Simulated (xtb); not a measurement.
xtb input (GFN2-xTB):

```bash
xtb mol.xyz --gfn 2 --sp --chrg 0 --uhf 0
```
mol.xyz:
```
2

C     -0.00000000    -0.00000000    -1.11416072
S      0.00000000     0.00000000     0.41781027
```

Output:

```
           -------------------------------------------------
          |                Calculation Setup                |
           -------------------------------------------------

           -------------------------------------------------
          |                 G F N 2 - x T B                 |
           -------------------------------------------------

        Reference                      10.1021/acs.jctc.8b01176
      * Hamiltonian:
        H0-scaling (s, p, d)           1.850000    2.230000    2.230000
        zeta-weighting                 0.500000
      * Dispersion:
        s8                             2.700000
        a1                             0.520000
        a2                             5.000000
        s9                             5.000000
      * Repulsion:
        kExp                           1.500000    1.000000
        rExp                           1.000000
      * Coulomb:
        alpha                          2.000000
        third order                    shell-resolved
        anisotropic                    true
        a3                             3.000000
        a5                             4.000000
        cn-shift                       1.200000
        cn-exp                         4.000000
        max-rad                        5.000000

          ...................................................
          :                      SETUP                      :
          :.................................................:
          :  # basis functions                  14          :
          :  # atomic orbitals                  13          :
          :  # shells                            5          :
          :  # electrons                        10          :
          :  max. iterations                   250          :
          :  Hamiltonian                  GFN2-xTB          :
          :  restarted?                      false          :
          :  GBSA solvation                  false          :
          :  PC potential                    false          :
          :  electronic temp.          300.0000000     K    :
          :  accuracy                    1.0000000          :
          :  -> integral cutoff          0.2500000E+02      :
          :  -> integral neglect         0.1000000E-07      :
          :  -> SCF convergence          0.1000000E-05 Eh   :
          :  -> wf. convergence          0.1000000E-03 e    :
          :  Broyden damping             0.4000000          :
          :  net charge                          0          :
          :  unpaired electrons                  0          :
          ...................................................

 iter      E             dE          RMSdq      gap      omega  full diag
   1     -5.3121518 -0.531215E+01  0.143E+01    3.37       0.0  T
   2     -5.3083876  0.376416E-02  0.779E+00    3.22       1.0  T
   3     -5.2423799  0.660077E-01  0.681E+00    3.41       1.0  T
   4     -5.3104004 -0.680204E-01  0.343E+00    3.28       1.0  T
   5     -5.3181925 -0.779217E-02  0.648E-01    3.36       1.0  T
   6     -5.3187365 -0.544028E-03  0.264E-01    3.36       1.0  T
   7     -5.3188413 -0.104716E-03  0.697E-02    3.37       1.0  T
   8     -5.3188425 -0.120304E-05  0.374E-02    3.37       1.9  T
   9     -5.3188438 -0.135706E-05  0.159E-02    3.37       4.4  T
  10     -5.3188443 -0.500412E-06  0.499E-04    3.37     141.7  T
  11     -5.3188443 -0.423876E-09  0.118E-04    3.37     601.7  T

   *** convergence criteria satisfied after 11 iterations ***

         #    Occupation            Energy/Eh            Energy/eV
      -------------------------------------------------------------
         1        2.0000           -0.7544673             -20.5301
         2        2.0000           -0.5864486             -15.9581
         3        2.0000           -0.4719416             -12.8422
         4        2.0000           -0.4719416             -12.8422
         5        2.0000           -0.4391594             -11.9501 (HOMO)
         6                         -0.3152697              -8.5789 (LUMO)
         7                         -0.3152697              -8.5789
         8                         -0.1115306              -3.0349
         9                         -0.0420672              -1.1447
        10                         -0.0420672              -1.1447
       ...                                ...                  ...
        13                          0.8969280              24.4067
      -------------------------------------------------------------
                  HL-Gap            0.1238897 Eh            3.3712 eV
             Fermi-level           -0.3772145 Eh          -10.2645 eV

 SCC (total)                   0 d,  0 h,  0 min,  0.003 sec
 SCC setup                      ...        0 min,  0.000 sec (  3.147%)
 Dispersion                     ...        0 min,  0.000 sec (  3.209%)
 classical contributions        ...        0 min,  0.000 sec (  0.484%)
 integral evaluation            ...        0 min,  0.000 sec ( 14.202%)
 iterations                     ...        0 min,  0.002 sec ( 61.205%)
 molecular gradient             ...        0 min,  0.000 sec ( 13.205%)
 printout                       ...        0 min,  0.000 sec (  4.070%)

         :::::::::::::::::::::::::::::::::::::::::::::::::::::
         ::                     SUMMARY                     ::
         :::::::::::::::::::::::::::::::::::::::::::::::::::::
         :: total energy              -5.267868012105 Eh    ::
         :: gradient norm              0.017601162442 Eh/a0 ::
         :: HOMO-LUMO gap              3.371209861386 eV    ::
         ::.................................................::
         :: SCC energy                -5.318844320516 Eh    ::
         :: -> isotropic ES           -0.010481073665 Eh    ::
         :: -> anisotropic ES          0.000113496564 Eh    ::
         :: -> anisotropic XC          0.005423429711 Eh    ::
         :: -> dispersion             -0.000606867403 Eh    ::
         :: repulsion energy           0.050976308412 Eh    ::
         :: add. restraining           0.000000000000 Eh    ::
         :: total charge              -0.000000000000 e     ::
         :::::::::::::::::::::::::::::::::::::::::::::::::::::

           -------------------------------------------------
          |                Property Printout                |
           -------------------------------------------------

    * Orbital Energies and Occupations

         #    Occupation            Energy/Eh            Energy/eV
      -------------------------------------------------------------
         1        2.0000           -0.7544673             -20.5301
         2        2.0000           -0.5864486             -15.9581
         3        2.0000           -0.4719416             -12.8422
         4        2.0000           -0.4719416             -12.8422
         5        2.0000           -0.4391594             -11.9501 (HOMO)
         6                         -0.3152697              -8.5789 (LUMO)
         7                         -0.3152697              -8.5789
         8                         -0.1115306              -3.0349
         9                         -0.0420672              -1.1447
        10                         -0.0420672              -1.1447
        11                          0.0569053               1.5485
        12                          0.0569053               1.5485
        13                          0.8969280              24.4067
      -------------------------------------------------------------
                  HL-Gap            0.1238897 Eh            3.3712 eV
             Fermi-level           -0.3772145 Eh          -10.2645 eV

     #   Z          covCN         q      C6AA      α(0)
Note: The following floating-point exceptions are signalling: IEEE_DENORMAL
normal termination of xtb
     1   6 C        0.976    -0.114    39.539    10.559
     2  16 S        0.976     0.114   134.639    19.626

 Mol. C6AA /au·bohr⁶  :        319.989593
 Mol. C8AA /au·bohr⁸  :      13228.282912
 Mol. α(0) /au        :         30.184763

Wiberg/Mayer (AO) data.
largest (>0.10) Wiberg bond orders for each atom

 ---------------------------------------------------------------------------
     #   Z sym  total        # sym  WBO       # sym  WBO       # sym  WBO
 ---------------------------------------------------------------------------
     1   6 C    2.816 --     2 S    2.816
     2  16 S    2.816 --     1 C    2.816
 ---------------------------------------------------------------------------

Topologies differ in total number of bonds
Writing topology from bond orders to xtbtopo.mol

molecular dipole:
                 x           y           z       tot (Debye)
 q only:        0.000       0.000       0.330
   full:       -0.000      -0.000       0.592       1.506
molecular quadrupole (traceless):
                xx          xy          yy          xz          yz          zz
 q only:        0.217       0.000       0.217       0.000       0.000      -0.435
  q+dip:        0.507       0.000       0.507      -0.000      -0.000      -1.014
   full:        1.299       0.000       1.299      -0.000      -0.000      -2.598

           -------------------------------------------------
          | TOTAL ENERGY               -5.267868012105 Eh   |
          | GRADIENT NORM               0.017601162442 Eh/α |
          | HOMO-LUMO GAP               3.371209861386 eV   |
           -------------------------------------------------

------------------------------------------------------------------------
------------------------------------------------------------------------
 total:
 SCF:
```
